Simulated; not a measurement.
**Question.** CdTe (zinc blende, F-43m) is relaxed with PBE (plane waves, PAW). What lattice parameters of the conventional cell result?

**Answer.** a = 6.618 Å.

**Question.** Is it a metal or does it have a gap at this level?

**Answer.** A gap of 0.58 eV, direct.

Measured, for comparison: gap (eV) 1.63 [direct; static lattice; as given in Anna Miglio, Véronique Brousseau-Couture, Emile Godbout et al., npj Computational Materials (2020), arXiv:2011.12765] against 0.58; a (Å) 6.480 [room temperature; as given in M J Lucero, T M Henderson, G E Scuseria, Journal of Physics Condensed Matter (2012), arXiv:1111.4515] against 6.618. The calculation is for a static lattice.

The PBE relaxation kept the symmetry of its start; of distortions, only those at the zone centre were tested. Scalar-relativistic: spin–orbit coupling is off unless named, which matters more the heavier the elements.

Potentials: the later of the program's two PAW sets.
